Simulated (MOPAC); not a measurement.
**PM6-DH+ run of S2O (Disulfur monoxide)**

Aim: a structure relaxation of S2O (Disulfur monoxide). 

The calculation is run with MOPAC 23.2.5.

6 further runs of the same task are left out: 6 set aside as unsound or not needed.

## Step 1: The molecule

S2O has 3 atoms, charge 0, and is taken as a singlet. As SMILES, `O=S=S`. All atoms were displaced at random from a relaxed shape. The run starts from this shape.

Bond lengths: O1–S2 1.448 Å, S2–S3 1.895 Å. Angles: O1–S2–S3 117.7°.

## Step 2: A geometry optimisation at PM6-DH+

Input file mol.mop:

```
DISP EF CYCLES=300 GRADIENTS PRECISE GNORM=0.05 PM6-DH+ THREADS=1 AUX(PRECISION=6)
OS2

O      0.444839     1.196465     0.481432
S      0.523865    -0.213685     0.161133
S     -0.991266    -1.020518    -0.641962
```

Command:

```
$ mopac mol.mop
```

What values should one expect? Wanted: total energy at the end; dipole moment; HOMO energy; LUMO energy; HOMO–LUMO gap; dispersion energy; heat of formation.

**Answer.** As computed:

Level: PM6-DH+.

| quantity | value |
| --- | --- |
| total energy at the end | -23.49257 Eh |
| dipole moment | 2.16 D |
| HOMO energy | -9.42 eV |
| LUMO energy | -1.89 eV |
| HOMO–LUMO gap | 7.53 eV |
| dispersion energy | -0.13 kJ/mol |
| heat of formation | -7.2 kcal/mol |

**Reading.** At the final geometry: Bond lengths: O1–S2 1.421 Å, S2–S3 1.879 Å. Angles: O1–S2–S3 128.1°. The optimisation took 8 steps and changed the energy by -0.065 eV. The measured heat of formation at 298 K is -13.5 kcal/mol (NIST-JANAF tables); the method is off by +6.3 kcal/mol.

**Sources of the measured values.**

NIST-JANAF tables quotes, for the gas at 298.15 K: heat of formation -13.5 kcal/mol.

Run time: the MOPAC run behind this (3 atoms in its input) needed 0.06 s of wall time on one thread of Arm Neoverse N1. The host was shared, so the time is rough.
